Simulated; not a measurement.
K$_{2}$S (anti-fluorite, Fm-3m), the unnamed program at the PBEsol level (PAW), all energies at zero smearing, with the estimated change up to a 700 eV cutoff added, with one set of potentials and settings (totals compare only within such a set). Cell of 3 atoms (2 K, 1 S): -3920.189 eV.

```
element             reference phase  E (eV/atom)
-------  --------------------------  -----------
K        Im-3m, 1 atoms in the cell   -1516.0300
S        Fddd, 32 atoms in the cell    -884.8920
```

Formation energy per atom, worked out: (-3920.189 − 2×(-1516.0300) − 1×(-884.8920))/3 = -1.079 eV/atom (-104 kJ per mol of atoms), at 0 K, without zero-point energy or fitted corrections.

Measured, for comparison: ΔH_f (eV/atom) -1.31 [room temperature; 298 K; as given in Yubo Zhang, Daniil A. Kitchaev, Julia Yang et al., npj Computational Materials (2018), doi:10.1038/s41524-018-0065-z] against -1.08. The calculation is for a static lattice.

The PBEsol relaxation kept the symmetry of its start. The references are the lowest solids computed at this level, not always the standard phases.

Potentials: the later of the program's two PAW sets.
